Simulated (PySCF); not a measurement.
Cl4Si, triplet, at the geometry of the source list (a higher spin typed on purpose: for a closed-shell molecule this is an excited state); CAMB3LYP/STO-3G (PySCF).

PySCF was given this input:
```python
from pyscf import gto, scf, dft

mol = gto.M(
    atom='''
Cl   -1.181000   -1.204500   -1.102000
Si    0.000000    0.000000    0.000000
Cl   -0.787000    1.854300    0.044600
Cl    0.128800   -0.720300    1.877400
Cl    1.839200    0.070500   -0.820000
''',
    basis='sto-3g',
    charge=0,
    spin=2,
    verbose=4,
)

mf = dft.UKS(mol)
mf.xc = 'camb3lyp'
mf.kernel()
```

Output, abridged:

```
PySCF version 2.14.0

[INPUT] verbose = 4
[INPUT] num. atoms = 5
[INPUT] num. electrons = 82
[INPUT] charge = 0
[INPUT] spin (= nelec alpha-beta = 2S) = 2
[INPUT] symmetry False subgroup None
[INPUT] Mole.unit = angstrom
[INPUT] Symbol           X                Y                Z      unit          X                Y                Z       unit  Magmom
[INPUT]  1 Cl    -1.181000000000  -1.204500000000  -1.102000000000 AA   -2.231766553111  -2.276175117039  -2.082478189271 Bohr   0.0
[INPUT]  2 Si     0.000000000000   0.000000000000   0.000000000000 AA    0.000000000000   0.000000000000   0.000000000000 Bohr   0.0
[INPUT]  3 Cl    -0.787000000000   1.854300000000   0.044600000000 AA   -1.487214460033   3.504119152781   0.084281785156 Bohr   0.0
[INPUT]  4 Cl     0.128800000000  -0.720300000000   1.877400000000 AA    0.243396724844  -1.361169727524   3.547771826258 Bohr   0.0
[INPUT]  5 Cl     1.839200000000   0.070500000000  -0.820000000000 AA    3.475584288300   0.133225691782  -1.549575422143 Bohr   0.0

nuclear repulsion = 528.893277685299
number of shells = 25
number of NR pGTOs = 135
number of NR cGTOs = 45
basis = sto-3g
ecp = {}

******** <class 'pyscf.dft.uks.UKS'> ********
method = UKS
initial guess = minao
damping factor = 0
level_shift factor = 0
DIIS = <class 'pyscf.scf.diis.CDIIS'>
diis_start_cycle = 1
diis_space = 8
diis_damp = 0
SCF conv_tol = 1e-09
SCF conv_tol_grad = None
SCF max_cycles = 50
direct_scf = True
direct_scf_tol = 1e-13
number electrons alpha = 42  beta = 40
XC library pyscf.dft.libxc version 7.1.2
    S. Lehtola, C. Steigemann, M. J. T. Oliveira, and M. A. L. Marques,  SoftwareX 7, 1–5 (2018)
XC functionals = camb3lyp
    T. Yanai, D. P. Tew, and N. C. Handy,  Chem. Phys. Lett. 393, 51 (2004)
radial grids:
    Treutler-Ahlrichs [JCP 102, 346 (1995); DOI:10.1063/1.469408] (M4) radial grids

becke partition: Becke, JCP 88, 2547 (1988); DOI:10.1063/1.454033
pruning grids: <function nwchem_prune>
grids dens level: 3
symmetrized grids: False
atomic radii adjust function: <function treutler_atomic_radii_adjust>
small_rho_cutoff = 0
Set gradient conv threshold to 3.16228e-05
tot grids = 94704
init E= -2106.38806433483

cycle= 1 E= -2106.64014586637  delta_E= -0.252  |g|= 0.26  |ddm|= 3.13

cycle= 2 E= -2106.69013518088  delta_E= -0.05  |g|= 0.156  |ddm|= 1.02

cycle= 3 E= -2106.71148985178  delta_E= -0.0214  |g|= 0.0174  |ddm|= 0.412

cycle= 4 E= -2106.71196389415  delta_E= -0.000474  |g|= 0.00598  |ddm|= 0.101

cycle= 5 E= -2106.71202342079  delta_E= -5.95e-05  |g|= 0.0015  |ddm|= 0.0189

cycle= 6 E= -2106.71203502769  delta_E= -1.16e-05  |g|= 0.000847  |ddm|= 0.0137

cycle= 7 E= -2106.71203849378  delta_E= -3.47e-06  |g|= 0.000619  |ddm|= 0.00582

cycle= 8 E= -2106.71204281127  delta_E= -4.32e-06  |g|= 0.000498  |ddm|= 0.00914

cycle= 9 E= -2106.71204525214  delta_E= -2.44e-06  |g|= 0.000474  |ddm|= 0.00636

cycle= 10 E= -2106.71204921795  delta_E= -3.97e-06  |g|= 0.000435  |ddm|= 0.0111

cycle= 11 E= -2106.71205857214  delta_E= -9.35e-06  |g|= 0.000348  |ddm|= 0.0295

cycle= 12 E= -2106.71206312113  delta_E= -4.55e-06  |g|= 0.000316  |ddm|= 0.0151

cycle= 13 E= -2106.71206802906  delta_E= -4.91e-06  |g|= 0.000301  |ddm|= 0.0161

cycle= 14 E= -2106.71206831789  delta_E= -2.89e-07  |g|= 0.000304  |ddm|= 0.00274

cycle= 15 E= -2106.71204880038  delta_E= 1.95e-05  |g|= 0.000248  |ddm|= 0.0625

cycle= 16 E= -2106.71203593083  delta_E= 1.29e-05  |g|= 0.000293  |ddm|= 0.0568

cycle= 17 E= -2106.71203415544  delta_E= 1.78e-06  |g|= 0.000215  |ddm|= 0.011

cycle= 18 E= -2106.71202525134  delta_E= 8.9e-06  |g|= 0.00105  |ddm|= 0.0641

cycle= 19 E= -2106.712026511  delta_E= -1.26e-06  |g|= 0.000605  |ddm|= 0.00403

cycle= 20 E= -2106.71202689069  delta_E= -3.8e-07  |g|= 0.000431  |ddm|= 0.0155

cycle= 21 E= -2106.71202715159  delta_E= -2.61e-07  |g|= 0.000277  |ddm|= 0.00153

cycle= 22 E= -2106.71202723413  delta_E= -8.25e-08  |g|= 0.00015  |ddm|= 0.00381

cycle= 23 E= -2106.71202840518  delta_E= -1.17e-06  |g|= 0.000161  |ddm|= 0.0168

cycle= 24 E= -2106.71202939406  delta_E= -9.89e-07  |g|= 0.000103  |ddm|= 0.0192

cycle= 25 E= -2106.71202940178  delta_E= -7.72e-09  |g|= 4.38e-05  |ddm|= 0.00801

cycle= 26 E= -2106.71202957631  delta_E= -1.75e-07  |g|= 3.4e-05  |ddm|= 0.0062

cycle= 27 E= -2106.71202956346  delta_E= 1.29e-08  |g|= 2.29e-05  |ddm|= 0.00517

cycle= 28 E= -2106.71202958288  delta_E= -1.94e-08  |g|= 1.65e-05  |ddm|= 0.00765

cycle= 29 E= -2106.71202958747  delta_E= -4.6e-09  |g|= 1.75e-05  |ddm|= 0.00176

cycle= 30 E= -2106.71202959709  delta_E= -9.62e-09  |g|= 1.25e-05  |ddm|= 0.00158

cycle= 31 E= -2106.71202960653  delta_E= -9.44e-09  |g|= 1.16e-05  |ddm|= 0.00113

cycle= 32 E= -2106.71202960757  delta_E= -1.04e-09  |g|= 1.04e-05  |ddm|= 0.000664

cycle= 33 E= -2106.71202960621  delta_E= 1.36e-09  |g|= 8.86e-06  |ddm|= 0.00127

cycle= 34 E= -2106.7120296036  delta_E= 2.61e-09  |g|= 6.47e-06  |ddm|= 0.0009

cycle= 35 E= -2106.71202960321  delta_E= 3.86e-10  |g|= 3.92e-06  |ddm|= 0.00167

Extra cycle  E= -2106.71202960328  delta_E= -6.78e-11  |g|= 2.65e-06  |ddm|= 3.31e-05
converged SCF energy = -2106.71202960328  <S^2> = 2.0014704  2S+1 = 3.0009801
```
